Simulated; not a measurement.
# AlBH2 (triplet): from Hartree-Fock to the top rungs at distance B1–H3 = 1.097 Å, 6-31G, part 2 of 2

Gaussian basis; 6-31G, core rule «outside noble gas», up to 6 orbitals frozen. Earlier steps stand in the parts before.

### 12 CASSCF and NEVPT2, 8 electrons in 10 orbitals

File in.yaml:

```yaml
crystal:
  periodic: [false, false, false]
  atoms:
    - {symbol: B, position_ang: [0.000000, 0.002242, 1.369962]}
    - {symbol: Al, position_ang: [0.000000, 0.002242, -0.688315]}
    - {symbol: H, position_ang: [0.000000, 0.991290, 1.844507]}
    - {symbol: H, position_ang: [0.000000, -1.075370, 1.887000]}
basis:
  gaussian: {orbitals: 6-31G}
magnetization: {spin_polarized: false, initial_magnetization: 2}
correlation: {method: sc_nevpt2, electrons: outside_noble_gas, active_space: {window: {electrons: 8, orbitals: 10}, shells: [{species: Al, l: s, shell: 3}, {species: Al, l: p, shell: 3}, {species: B, l: s, shell: 2}, {species: B, l: p, shell: 2}, {species: H, l: s, shell: 1}]}}
```

The run is started by

```bash
$ dft run in.yaml --threads 1 --pin off --events-out ev --progress --plain --max-ram 2393MiB
```

Standard output:

```text
Functional definition: HF
  name "HF"
  cite "Fock, Z. Phys. 61, 126 (1930) doi:10.1007/BF01340294"
  parent pbe
  exchange = exact_x
  correlation = 0
560 factors; integrals over basis functions are off by at most 2.6e-7 eV
mean field evaluation 1: about -7281.7123 eV, gradient 1.0e1 eV
mean field evaluation 2: about -7281.7122 eV, gradient 1.0e1 eV
mean field evaluation 4: about -7282.5591 eV, gradient 1.6e0 eV
mean field evaluation 8: about -7282.7060 eV, gradient 2.4e-1 eV
mean field evaluation 16: about -7281.2887 eV, gradient 5.3e0 eV
mean field evaluation 32: about -7282.1548 eV, gradient 2.5e0 eV
mean field -7282.70848378 eV, -267.6346003818 hartree, gradient 2.4e-6 eV, S^2 2.000000; 7 other end points of the search recorded, 0 dependent functions left out
reference -7282.70848378 eV, -267.6346003818 hartree; 11, 9 occupied and 15, 17 virtual orbitals, 560 factors
state -7284.71449742 eV, -267.7083200233 hartree
state -7284.71449742 eV, -267.7083200233 hartree; corrected -7285.33690384 eV, -267.7311930373 hartree
Total energy: -7285.33690384 eV, -267.7311930373 hartree
Checks for a lower state left out: starts, orbital_swaps
```

It took 3.5 s on 1 thread of Arm Neoverse V1, shared host.

From the report: 21,952 determinants; active occupations 1.98, 1.97, 1.93, 1.01, 0.98, 0.04, 0.03, 0.03, 0.02, 0.01.

### 13 Full CI

File in.yaml:

```yaml
crystal:
  periodic: [false, false, false]
  atoms:
    - {symbol: B, position_ang: [0.000000, 0.002242, 1.369962]}
    - {symbol: Al, position_ang: [0.000000, 0.002242, -0.688315]}
    - {symbol: H, position_ang: [0.000000, 0.991290, 1.844507]}
    - {symbol: H, position_ang: [0.000000, -1.075370, 1.887000]}
basis:
  gaussian: {orbitals: 6-31G}
magnetization: {spin_polarized: false, initial_magnetization: 2}
correlation: {method: fci, electrons: outside_noble_gas}
```

Launched as before.

Standard output (excerpt; [...] marks lines left out):

```text
Functional definition: HF
  name "HF"
  cite "Fock, Z. Phys. 61, 126 (1930) doi:10.1007/BF01340294"
  parent pbe
[...]
560 factors; integrals over basis functions are off by at most 2.6e-7 eV
[...]
mean field -7282.70848378 eV, -267.6346003818 hartree, gradient 2.4e-6 eV, S^2 2.000000; 7 other end points of the search recorded, 0 dependent functions left out
[...]
determinant -7282.70848378 eV, -267.6346003818 hartree, with singles and doubles -7285.47135814 eV, -267.7361341417 hartree
determinant -7281.76007259 eV, -267.5997469133 hartree, with singles and doubles -7284.05006973 eV, -267.6839027560 hartree
6 core orbitals not correlated: weight in the atoms' cores, before any rotation towards them, 1.000 or more for the frozen orbitals, at most 0.000 for the correlated occupied ones
reference -7282.70848378 eV, -267.6346003818 hartree; 5, 3 occupied and 15, 17 virtual orbitals, 560 factors
state -7285.58705022 eV, -267.7403857474 hartree
Total energy: -7285.58705022 eV, -267.7403857474 hartree
```

It took 62 s on 1 thread of Arm Neoverse V1, shared host; peak memory 1.1 GiB.

From the report: 11,708,928 determinants, symmetry A''.

### 14 Natural occupations

Natural occupations of the FCI state about the gap (report; correlated orbitals 1 to 10): 1.971, 1.965, 1.916, 1.003, 0.971, 0.044, 0.032, 0.026, 0.022, 0.016. The count of effectively unpaired electrons, Σ n²(2 − n)², is 2.05; a single determinant of this spin has 2.

### 15 All levels against the top one

The yardstick is full CI for this spin, exact in this basis with these frozen cores. Rows without a time come out of other runs: HF, MP2 and CCSD of CCSD(T), CCSDT of CCSDT(Q), CASSCF and MRCISD of the multireference runs. The times of RCCSD(T), UCCSD(T) include forces.

Differences are taken before rounding.

| method | energy from the lowest RHF (meV) | from FCI (meV) | time |
| --- | --- | --- | --- |
| RHF | 0.0 | +2878.6 |  |
| UHF | -68.8 | +2809.8 |  |
| RMP2 | -2044.4 | +834.2 |  |
| UMP2 | -2087.1 | +791.5 |  |
| CISD | -2616.6 | +262.0 | 0.57 s |
| RCCSD | -2763.2 | +115.4 |  |
| UCCSD | -2772.0 | +106.6 |  |
| RCCSD(T) | -2846.7 | +31.9 | 1.1 s |
| UCCSD(T) | -2850.3 | +28.3 | 1.3 s |
| BCCD(T) | -2851.8 | +26.8 | 0.96 s |
| RCCSDT | -2873.1 | +5.5 |  |
| UCCSDT | -2873.9 | +4.8 |  |
| RCCSDT(Q) | -2877.5 | +1.2 | 3.2 s |
| UCCSDT(Q) | -2877.9 | +0.7 | 3.1 s |
| CASSCF pair | -343.4 | +2535.2 |  |
| NEVPT2 pair | -2194.6 | +684.0 | 0.69 s |
| MRCISD pair | -2678.1 | +200.5 |  |
| MRCISD+Q pair | -2835.2 | +43.4 | 1.3 s |
| CASSCF valence | -2006.1 | +872.6 |  |
| NEVPT2 valence | -2628.5 | +250.1 | 3.5 s |
| MRCISD valence | -2844.2 | +34.4 |  |
| MRCISD+Q valence | -2863.8 | +14.8 | 6 s |
| FCI | -2878.6 | 0 | 62 s |

Among the levels timed on like hardware and quicker than the yardstick, those that no quicker one beats, quickest first: CISD (0.57 s, +262.0 meV); BCCD(T) (0.96 s, +26.8 meV); UCCSDT(Q) (3.1 s, +0.7 meV).

### 16 Results

This closing draws on all 2 parts.

| quantity | value |
| --- | --- |
| FCI below the RHF energy | -2.8786 eV |
| RMP2 from FCI | +834.2 meV |
| UMP2 from FCI | +791.5 meV |
| RCCSD from FCI | +115.4 meV |
| RCCSD(T) from FCI | +31.9 meV |
| UCCSD(T) from FCI | +28.3 meV |
| RCCSDT(Q) from FCI | +1.2 meV |
| UCCSDT(Q) from FCI | +0.7 meV |
| NEVPT2 pair from FCI | +684.0 meV |
| MRCISD+Q pair from FCI | +43.4 meV |
| NEVPT2 valence from FCI | +250.1 meV |
| levels within 1 kcal/mol (43 meV) | RCCSD(T), UCCSD(T), BCCD(T), RCCSDT, UCCSDT, RCCSDT(Q), UCCSDT(Q), MRCISD valence, MRCISD+Q valence |
| T1 diagnostic | 0.053 |
| effectively unpaired electrons | 2.05 |

RCCSD(T) lands +31.9 meV from the yardstick (1.1 % of the correlation energy). The occupations are near whole numbers, but T1 = 0.053 shows that the orbitals relax strongly. Of the multireference levels listed MRCISD+Q valence comes nearest in total energy (+14.8 meV), which doesn't show that its space is the better one. These misses are within one basis, not against nature; the frozen cores of restricted and unrestricted runs differ, which can shift their rows.

UCCSDT(Q) reaches 0.7 meV from the reference in 3.1 s, where FCI took 62 s; the quickest level in the cost chart, CISD, takes 0.57 s and misses by 262.0 meV.
